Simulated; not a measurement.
# BNH4 (triplet): correlated methods under varied settings at distance B1–H4 along a hydrogen transfer = 1.194 Å

Aim: run BNH4 (triplet) at one geometry under a spread of methods and options, and see what each costs and gives.

Method: the settings change from run to run; program: unnamed code, Gaussian basis.

8 further runs of the same task are left out: 1 for a mislabelled method, 7 that didn't finish.

### 1 The system

The geometry derives from fragments relaxed apart (PBE0/def2-TZVP) and kept rigid, so it is no stationary point. A hydrogen atom is moved between rigid fragments.

6 atoms, charge 0, spin multiplicity 3.

Atoms are counted from 1 here; the program's logs count them from 0.

Bond lengths: B1–H2 1.193 Å, B1–H3 1.193 Å, B1–H4 1.193 Å, H4–N5 1.315 Å, N5–H6 1.040 Å. Angles: H2–B1–H3 120.0°, H2–B1–H4 120.0°, H3–B1–H4 120.0°, B1–H4–N5 180.0°, H4–N5–H6 105.0°.

### 2 MRCISD+Q(relaxed)(2,3)/STO-3G

Input file in.yaml:

```yaml
crystal:
  periodic: [false, false, false]
  atoms:
    - {symbol: B, position_ang: [-1.314684, 0.035086, 0.000000]}
    - {symbol: H, position_ang: [-1.911417, 1.068657, 0.000000]}
    - {symbol: H, position_ang: [-1.911418, -0.998486, 0.000000]}
    - {symbol: H, position_ang: [-0.121219, 0.035086, 0.000000]}
    - {symbol: N, position_ang: [1.193316, 0.035086, 0.000000]}
    - {symbol: H, position_ang: [1.462397, -0.969141, 0.000000]}
basis:
  gaussian: {orbitals: STO-3G}
magnetization: {spin_polarized: false, initial_magnetization: 2}
correlation: {method: fic_mrcisd_q_relaxed, electrons: outside_noble_gas, active_space: {window: {electrons: 2, orbitals: 3}}}
accuracy: high
```

Started as:

```bash
dft run in.yaml --threads 1 --pin off --events-out ev --progress --plain --max-ram 2393MiB
```

The log of the run:

```text
Functional definition: HF
  name "HF"
  cite "Fock, Z. Phys. 61, 126 (1930) doi:10.1007/BF01340294"
  parent pbe
  exchange = exact_x
  correlation = 0
224 factors; integrals over basis functions are off by at most 3.8e-8 eV
mean field evaluation 1: about -2182.1516 eV, gradient 1.4e1 eV
mean field evaluation 2: about -2182.2110 eV, gradient 1.4e1 eV
mean field evaluation 4: about -2183.8929 eV, gradient 1.7e0 eV
mean field evaluation 8: about -2183.9423 eV, gradient 8.9e-4 eV
mean field -2183.94226079 eV, -80.2583977549 hartree, gradient 9.2e-9 eV, S^2 2.000000; 0 other end points of the search recorded, 0 dependent functions left out
reference -2183.94226079 eV, -80.2583977549 hartree; 9, 7 occupied and 5, 7 virtual orbitals, 224 factors
state -2183.94226079 eV, -80.2583977549 hartree
contracted CI cycle   1: correlation 0.00000000 eV, 0.0000000000 hartree, residual 1.04e1 eV
contracted CI cycle   2: correlation -2.25247988 eV, -0.0827771088 hartree, residual 1.55e0 eV
contracted CI cycle   3: correlation -2.30932319 eV, -0.0848660620 hartree, residual 4.10e-1 eV
contracted CI cycle   4: correlation -2.31357705 eV, -0.0850223884 hartree, residual 1.53e-1 eV
contracted CI cycle   5: correlation -2.31421704 eV, -0.0850459078 hartree, residual 5.79e-2 eV
contracted CI cycle   6: correlation -2.31431369 eV, -0.0850494594 hartree, residual 1.86e-2 eV
contracted CI cycle   7: correlation -2.31432401 eV, -0.0850498387 hartree, residual 6.75e-3 eV
contracted CI cycle   8: correlation -2.31432537 eV, -0.0850498888 hartree, residual 2.58e-3 eV
contracted CI cycle   9: correlation -2.31432559 eV, -0.0850498966 hartree, residual 1.06e-3 eV
contracted CI cycle  10: correlation -2.31432562 eV, -0.0850498977 hartree, residual 3.65e-4 eV
contracted CI cycle  11: correlation -2.31432562 eV, -0.0850498978 hartree, residual 1.32e-4 eV
contracted CI cycle  12: correlation -2.31432562 eV, -0.0850498978 hartree, residual 4.34e-5 eV
contracted CI cycle  13: correlation -2.31432562 eV, -0.0850498978 hartree, residual 1.40e-5 eV
contracted CI cycle  14: correlation -2.31432562 eV, -0.0850498978 hartree, residual 4.64e-6 eV
contracted CI cycle  15: correlation -2.31432562 eV, -0.0850498978 hartree, residual 1.67e-6 eV
state -2183.94226079 eV, -80.2583977549 hartree; corrected -2186.38228424 eV, -80.3480669627 hartree
WARN: 1 active orbitals are nearly empty or full. The corrections depend on them more than the energy does, and are more stable in an active space without them
Total energy: -2186.38228424 eV, -80.3480669627 hartree
```

Run time: 0.27 s. Hardware: 1 thread of Intel Xeon 6975P-C, shared host.

From the report: 4 determinants; active occupations 1.00, 1.00, 0.00. The report marks this result as in doubt.

### 3 HF/cc-pVDZ

Edit in.yaml of step 2 so:

```diff
@@ -10,5 +10,6 @@
 basis:
-  gaussian: {orbitals: STO-3G}
+  gaussian: {orbitals: cc-pVDZ}
 magnetization: {spin_polarized: false, initial_magnetization: 2}
-correlation: {method: fic_mrcisd_q_relaxed, electrons: outside_noble_gas, active_space: {window: {electrons: 2, orbitals: 3}}}
+hamiltonian: {xc: hf}
 accuracy: high
+output: {forces: true, orbitals: {seedname: orbitals}}
```

Launched as before.

The log of the run:

```text
Functional definition: HF
  name "HF"
  cite "Fock, Z. Phys. 61, 126 (1930) doi:10.1007/BF01340294"
  parent pbe
  exchange = exact_x
  correlation = 0
1052 factors; integrals over basis functions are off by at most 3.6e-9 eV
mean field evaluation 1: about -2210.3387 eV, gradient 1.5e1 eV
mean field evaluation 2: about -2210.3389 eV, gradient 1.5e1 eV
mean field evaluation 4: about -2211.7484 eV, gradient 2.5e0 eV
mean field evaluation 8: about -2211.8397 eV, gradient 1.9e-1 eV
mean field evaluation 16: about -2193.9790 eV, gradient 3.5e1 eV
mean field -2211.84032009 eV, -81.2836325242 hartree, gradient 2.1e-8 eV, S^2 2.000000; 0 other end points of the search recorded, 0 dependent functions left out
the calculation of the forces begins
reference -2211.84032009 eV, -81.2836325242 hartree; 9, 7 occupied and 39, 41 virtual orbitals, 1052 factors
Total energy: -2211.84032009 eV, -81.2836325242 hartree
Atom 0 at    -1.314684     0.035086     0.000000 Å, force    -1.919658    -0.223636    -0.000000 eV/Å
Atom 1 at    -1.911417     1.068657     0.000000 Å, force    -0.081235     0.143551    -0.000000 eV/Å
Atom 2 at    -1.911418    -0.998486     0.000000 Å, force    -0.211194    -0.141610    -0.000000 eV/Å
Atom 3 at    -0.121219     0.035086     0.000000 Å, force    -2.066821     0.061168     0.000000 eV/Å
Atom 4 at     1.193316     0.035086     0.000000 Å, force     4.727663    -0.250247    -0.000000 eV/Å
Atom 5 at     1.462397    -0.969141     0.000000 Å, force    -0.448754     0.410773     0.000000 eV/Å
Dipole moment:     0.046758    -0.290483    -0.000000 e Å
```

It took 0.6 s on 1 thread of Intel Xeon 6975P-C, shared host.

### 4 NEVPT2(4,4)/6-31G*

Edit in.yaml of step 3 so:

```diff
@@ -10,6 +10,5 @@
 basis:
-  gaussian: {orbitals: cc-pVDZ}
+  gaussian: {orbitals: "6-31G*"}
 magnetization: {spin_polarized: false, initial_magnetization: 2}
-hamiltonian: {xc: hf}
-accuracy: high
-output: {forces: true, orbitals: {seedname: orbitals}}
+correlation: {method: sc_nevpt2, electrons: outside_noble_gas, active_space: {window: {electrons: 4, orbitals: 4}}}
+output: {forces: true}
```

The command is unchanged.

The log of the run:

```text
Functional definition: HF
  name "HF"
  cite "Fock, Z. Phys. 61, 126 (1930) doi:10.1007/BF01340294"
  parent pbe
  exchange = exact_x
  correlation = 0
403 factors; integrals over basis functions are off by at most 9.8e-4 eV
mean field evaluation 1: about -2209.9740 eV, gradient 1.6e1 eV
mean field evaluation 2: about -2209.9746 eV, gradient 1.6e1 eV
mean field evaluation 4: about -2211.4668 eV, gradient 2.7e0 eV
mean field evaluation 8: about -2211.5693 eV, gradient 1.8e-1 eV
mean field -2211.56985287 eV, -81.2736930371 hartree, gradient 2.0e-6 eV, S^2 2.000000; 0 other end points of the search recorded, 0 dependent functions left out
reference -2211.56985287 eV, -81.2736930371 hartree; 9, 7 occupied and 29, 31 virtual orbitals, 403 factors
state -2212.19444652 eV, -81.2966464305 hartree
state -2212.19444652 eV, -81.2966464305 hartree; corrected -2217.11140195 eV, -81.4773412097 hartree
the calculation of the forces begins
Total energy: -2217.11140195 eV, -81.4773412097 hartree
Atom 0 at    -1.314684     0.035086     0.000000 Å, force    -2.600738    -0.194891     0.000000 eV/Å
Atom 1 at    -1.911417     1.068657     0.000000 Å, force     0.099535    -0.008786     0.000000 eV/Å
Atom 2 at    -1.911418    -0.998486     0.000000 Å, force    -0.025301     0.007079     0.000000 eV/Å
Atom 3 at    -0.121219     0.035086     0.000000 Å, force    -0.308156     0.001429    -0.000000 eV/Å
Atom 4 at     1.193316     0.035086     0.000000 Å, force     3.059385     0.706199    -0.000000 eV/Å
Atom 5 at     1.462397    -0.969141     0.000000 Å, force    -0.224725    -0.511029    -0.000000 eV/Å
Dipole moment:    -0.086467    -0.302003     0.000000 e Å
```

Run time: 0.45 s. Hardware: 1 thread of Intel Xeon 6975P-C, shared host.

From the report: 18 determinants; active occupations 1.97, 1.00, 1.00, 0.03.

### 5 HF/STO-3G

Edit in.yaml of step 4 so:

```diff
@@ -10,5 +10,5 @@
 basis:
-  gaussian: {orbitals: "6-31G*"}
-magnetization: {spin_polarized: false, initial_magnetization: 2}
-correlation: {method: sc_nevpt2, electrons: outside_noble_gas, active_space: {window: {electrons: 4, orbitals: 4}}}
-output: {forces: true}
+  gaussian: {orbitals: STO-3G}
+magnetization: {spin_polarized: true, initial_magnetization: 2}
+hamiltonian: {xc: hf}
+output: {forces: true, orbitals: {seedname: orbitals}}
```

The command is unchanged.

The log of the run:

```text
Functional definition: HF
  name "HF"
  cite "Fock, Z. Phys. 61, 126 (1930) doi:10.1007/BF01340294"
  parent pbe
  exchange = exact_x
  correlation = 0
180 factors; integrals over basis functions are off by at most 3.9e-5 eV
mean field evaluation 1: about -2182.4021 eV, gradient 1.2e1 eV
mean field evaluation 2: about -2182.4621 eV, gradient 1.2e1 eV
mean field evaluation 4: about -2184.0799 eV, gradient 1.6e0 eV
mean field evaluation 8: about -2184.1333 eV, gradient 3.2e-4 eV
mean field -2184.13071273 eV, -80.2653232359 hartree, gradient 1.4e-5 eV, S^2 2.019132; 0 other end points of the search recorded, 0 dependent functions left out
the calculation of the forces begins
reference -2184.13071273 eV, -80.2653232359 hartree; 9, 7 occupied and 5, 7 virtual orbitals, 180 factors
Total energy: -2184.13071273 eV, -80.2653232359 hartree
Atom 0 at    -1.314684     0.035086     0.000000 Å, force    -2.794224    -0.212251    -0.000000 eV/Å
Atom 1 at    -1.911417     1.068657     0.000000 Å, force     0.503524    -1.012835    -0.000000 eV/Å
Atom 2 at    -1.911418    -0.998486     0.000000 Å, force     0.417031     0.999581     0.000000 eV/Å
Atom 3 at    -0.121219     0.035086     0.000000 Å, force    -3.249573     0.073370    -0.000000 eV/Å
Atom 4 at     1.193316     0.035086     0.000000 Å, force     5.025906     1.955963    -0.000000 eV/Å
Atom 5 at     1.462397    -0.969141     0.000000 Å, force     0.097336    -1.803829     0.000000 eV/Å
Dipole moment:     0.074237    -0.265715     0.000000 e Å
```

Run time: 0.12 s. Hardware: 1 thread of Intel Xeon 6975P-C, shared host.

From the report: ⟨S²⟩ of the determinant 2.019 (pure triplet: 2.00).

### 6 BCCD/cc-pVDZ

Edit in.yaml of step 5 so:

```diff
@@ -10,5 +10,6 @@
 basis:
-  gaussian: {orbitals: STO-3G}
-magnetization: {spin_polarized: true, initial_magnetization: 2}
-hamiltonian: {xc: hf}
-output: {forces: true, orbitals: {seedname: orbitals}}
+  gaussian: {orbitals: cc-pVDZ}
+magnetization: {spin_polarized: false, initial_magnetization: 2}
+hamiltonian: {xc: {name: PBE0}}
+correlation: {method: bccd, electrons: valence}
+accuracy: high
```

The command is unchanged.

The log of the run:

```text
Functional definition: PBE0
  name "PBE0"
  cite "Adamo & Barone, J. Chem. Phys. 110, 6158 (1999) doi:10.1063/1.478522"
  cite "Perdew, Burke & Ernzerhof, Phys. Rev. Lett. 77, 3865 (1996) doi:10.1103/PhysRevLett.77.3865"
  parent pbe
  parameter a = 0.25
  parameter kappa = 0.804
  parameter beta = 0.06672455060314922
  exchange = (1 - a)*pbe_x(kappa = kappa, mu = beta*pi^2/3) + a*exact_x
  correlation = pbe_c(beta = beta)
1052 factors; integrals over basis functions are off by at most 3.6e-9 eV
mean field evaluation 1: about -2221.5636 eV, gradient 1.9e1 eV
mean field evaluation 2: about -2221.5613 eV, gradient 1.9e1 eV
mean field evaluation 4: about -2222.5933 eV, gradient 4.4e0 eV
mean field evaluation 8: about -2222.6886 eV, gradient 5.8e-2 eV
mean field evaluation 16: about -2222.6886 eV, gradient 3.7e-6 eV
mean field -2222.68864332 eV, -81.6823010497 hartree, gradient 9.4e-8 eV, S^2 2.000000; 0 other end points of the search recorded, 0 dependent functions left out
mean field evaluation 32: about -2212.1279 eV, gradient 1.2e-4 eV
2 core orbitals not correlated: weight in the atoms' cores, before any rotation towards them, 1.000 or more for the frozen orbitals, at most 0.000 for the correlated occupied ones
reference -2211.55755109 eV, -81.2732409551 hartree; 7, 5 occupied and 39, 41 virtual orbitals, 1052 factors
second order -6.24249043 eV of doubles, -0.33297916 eV of singles
cycle   1  -7.27073115 eV  change   -6.9e-1 eV  update   5.6e-2
cycle   2  -7.48532284 eV  change   -2.1e-1 eV  update   1.9e-2
cycle   3  -7.52634745 eV  change   -4.1e-2 eV  update   6.8e-3
cycle   4  -7.52652442 eV  change   -1.8e-4 eV  update   2.6e-3
cycle   5  -7.52639377 eV  change    1.3e-4 eV  update   9.5e-4
cycle   6  -7.52639039 eV  change    3.4e-6 eV  update   3.6e-4
cycle   7  -7.52647357 eV  change   -8.3e-5 eV  update   1.5e-4
cycle   8  -7.52651340 eV  change   -4.0e-5 eV  update   7.1e-5
cycle   9  -7.52651935 eV  change   -6.0e-6 eV  update   3.2e-5
cycle  10  -7.52652017 eV  change   -8.2e-7 eV  update   1.1e-5
cycle  11  -7.52652189 eV  change   -1.7e-6 eV  update   5.5e-6
cycle  12  -7.52652211 eV  change   -2.1e-7 eV  update   3.0e-6
cycle  13  -7.52652194 eV  change    1.7e-7 eV  update   1.4e-6
cycle  14  -7.52652125 eV  change    6.8e-7 eV  update   5.9e-7
cycle  15  -7.52652100 eV  change    2.6e-7 eV  update   2.2e-7
cycle  16  -7.52652092 eV  change    8.1e-8 eV  update   8.9e-8
cycle  17  -7.52652092 eV  change   -3.9e-9 eV  update   4.4e-8
cycle  18  -7.52652091 eV  change    1.2e-8 eV  update   2.6e-8
cycle  19  -7.52652091 eV  change  -7.0e-10 eV  update   1.8e-8
cycle  20  -7.52652083 eV  change    8.1e-8 eV  update   7.6e-8
cycle  21  -7.52652080 eV  change    2.9e-8 eV  update   2.1e-8
cycle  22  -7.52652079 eV  change    4.3e-9 eV  update   5.9e-9
cycle  23  -7.52652079 eV  change    1.1e-9 eV  update   2.2e-9
cycle  24  -7.52652079 eV  change   1.4e-10 eV  update  8.3e-10
Total energy: -2219.08407189 eV, -81.5498354926 hartree
```

Run time: 4.2 s. Hardware: 1 thread of Intel Xeon 6975P-C, shared host; peak memory 0.26 GiB.

From the report: correlation -7.5265 eV; largest double amplitude 0.03.

### 7 HF/cc-pVDZ

Edit in.yaml of step 6 so:

```diff
@@ -12,4 +12,4 @@
 magnetization: {spin_polarized: false, initial_magnetization: 2}
-hamiltonian: {xc: {name: PBE0}}
-correlation: {method: bccd, electrons: valence}
+hamiltonian: {xc: hf}
 accuracy: high
+output: {orbitals: {seedname: orbitals}}
```

Launched as before.

The log of the run:

```text
Functional definition: HF
  name "HF"
  cite "Fock, Z. Phys. 61, 126 (1930) doi:10.1007/BF01340294"
  parent pbe
  exchange = exact_x
  correlation = 0
1052 factors; integrals over basis functions are off by at most 3.6e-9 eV
mean field evaluation 1: about -2210.3387 eV, gradient 1.5e1 eV
mean field evaluation 2: about -2210.3389 eV, gradient 1.5e1 eV
mean field evaluation 4: about -2211.7484 eV, gradient 2.5e0 eV
mean field evaluation 8: about -2211.8397 eV, gradient 1.9e-1 eV
mean field evaluation 16: about -2193.9790 eV, gradient 3.5e1 eV
mean field -2211.84032009 eV, -81.2836325242 hartree, gradient 2.1e-8 eV, S^2 2.000000; 0 other end points of the search recorded, 0 dependent functions left out
reference -2211.84032009 eV, -81.2836325242 hartree; 9, 7 occupied and 39, 41 virtual orbitals, 1052 factors
Total energy: -2211.84032009 eV, -81.2836325242 hartree
```

It took 0.42 s on 1 thread of Intel Xeon 6975P-C, shared host.

### 8 CCSDT(Q) on ROHF/STO-3G

Edit in.yaml of step 7 so:

```diff
@@ -10,6 +10,5 @@
 basis:
-  gaussian: {orbitals: cc-pVDZ}
+  gaussian: {orbitals: STO-3G, point_charges: [{charge: -0.50, position_ang: [5.085, -0.239, 0.109]}]}
 magnetization: {spin_polarized: false, initial_magnetization: 2}
-hamiltonian: {xc: hf}
-accuracy: high
-output: {orbitals: {seedname: orbitals}}
+correlation: {method: ccsdt_q, electrons: outside_noble_gas}
+output: {forces: true}
```

Same command.

The log of the run:

```text
Functional definition: HF
  name "HF"
  cite "Fock, Z. Phys. 61, 126 (1930) doi:10.1007/BF01340294"
  parent pbe
  exchange = exact_x
  correlation = 0
219 factors; integrals over basis functions are off by at most 4.8e-8 eV
mean field evaluation 1: about -2182.2231 eV, gradient 1.3e1 eV
mean field evaluation 2: about -2182.2823 eV, gradient 1.3e1 eV
mean field evaluation 4: about -2183.9245 eV, gradient 1.7e0 eV
mean field evaluation 8: about -2183.9698 eV, gradient 1.2e-3 eV
mean field evaluation 16: about -2183.9102 eV, gradient 1.8e-1 eV
mean field -2183.96978783 eV, -80.2594093549 hartree, gradient 3.4e-6 eV, S^2 2.000000; 0 other end points of the search recorded, 0 dependent functions left out
mean field evaluation 32: about -2184.1550 eV, gradient 7.1e-2 eV
2 core orbitals not correlated: weight in the atoms' cores, before any rotation towards them, 1.000 or more for the frozen orbitals, at most 0.000 for the correlated occupied ones
reference -2183.96978783 eV, -80.2594093549 hartree; 7, 5 occupied and 5, 7 virtual orbitals, 219 factors
second order -1.53974657 eV of doubles, -0.09103162 eV of singles
cycle   1  -2.12389996 eV  change   -4.9e-1 eV  update   5.4e-2
cycle   2  -2.39179770 eV  change   -2.7e-1 eV  update   2.3e-2
cycle   3  -2.40969423 eV  change   -1.8e-2 eV  update   6.9e-3
cycle   4  -2.41332623 eV  change   -3.6e-3 eV  update   2.9e-3
cycle   5  -2.41425677 eV  change   -9.3e-4 eV  update   1.5e-3
cycle   6  -2.41417573 eV  change    8.1e-5 eV  update   7.0e-4
cycle   7  -2.41422129 eV  change   -4.6e-5 eV  update   3.7e-4
cycle   8  -2.41436677 eV  change   -1.5e-4 eV  update   1.6e-4
cycle   9  -2.41436969 eV  change   -2.9e-6 eV  update   7.9e-5
cycle  10  -2.41433054 eV  change    3.9e-5 eV  update   3.6e-5
cycle  11  -2.41432376 eV  change    6.8e-6 eV  update   1.9e-5
cycle  12  -2.41432026 eV  change    3.5e-6 eV  update   9.4e-6
cycle  13  -2.41432662 eV  change   -6.4e-6 eV  update   4.0e-6
cycle  14  -2.41432866 eV  change   -2.0e-6 eV  update   2.0e-6
cycle  15  -2.41432895 eV  change   -2.9e-7 eV  update   9.9e-7
perturbative correction -0.00045988 eV, -0.0000169001 hartree
the calculation of the forces begins
Total energy: -2186.38457666 eV, -80.3481512074 hartree
Atom 0 at    -1.314684     0.035086     0.000000 Å, force    -2.670912    -0.248810     0.001338 eV/Å
Atom 1 at    -1.911417     1.068657     0.000000 Å, force     0.044167    -0.290944    -0.000258 eV/Å
Atom 2 at    -1.911418    -0.998486     0.000000 Å, force    -0.052797     0.282425    -0.000287 eV/Å
Atom 3 at    -0.121219     0.035086     0.000000 Å, force    -2.209495     0.106499    -0.000304 eV/Å
Atom 4 at     1.193316     0.035086     0.000000 Å, force     4.349098     3.282780    -0.003877 eV/Å
Atom 5 at     1.462397    -0.969141     0.000000 Å, force     0.551330    -3.099368     0.003633 eV/Å
Dipole moment:     0.122510    -0.253901     0.000477 e Å
```

It took 7.5 s on 1 thread of Intel Xeon 6975P-C, shared host; peak memory 0.25 GiB.

From the report: correlation -2.4148 eV; T1 0.017; largest double amplitude 0.06.

### 9 All runs side by side

Where basis and cores are those of an earlier UCCSDT(Q)/cc-pVDZ run (-2219.2828 eV), and the state is the same kind, the miss against it is given. † marks a result that the program doubts.

```tsv
level	correlated	functions	energy (eV)	from UCCSDT(Q) (meV)	time
MRCISD+Q(relaxed)(2,3)/STO-3G †	outside noble gas	14	-2186.3823		0.27 s
HF/cc-pVDZ		48	-2211.8403	7442.5	0.6 s
NEVPT2(4,4)/6-31G*	outside noble gas	38	-2217.1114		0.45 s
HF/STO-3G		14	-2184.1307		0.12 s
BCCD/cc-pVDZ (on PBE0 orbitals)	valence	48	-2219.0841	198.7	4.2 s
HF/cc-pVDZ		48	-2211.8403	7442.5	0.42 s
CCSDT(Q) on ROHF/STO-3G (beside a point charge)	outside noble gas	14	-2186.3846		7.5 s
```

### 10 Outcome

```
quantity                                                   value
    runs                                                       7
quickest                                       HF/STO-3G, 0.12 s
 slowest  CCSDT(Q) on ROHF/STO-3G (beside a point charge), 7.5 s
```

What this shows: Total energies in different bases, with other cores or another treatment of relativity can't be set against each other. CCSDT(Q) on ROHF/STO-3G (beside a point charge) took 63 times as long as HF/STO-3G; the jobs differ in more than the method. Hartree-Fock, CASSCF and CASCI lack dynamic correlation by design. Cores frozen from Kohn-Sham orbitals shift the total energy.
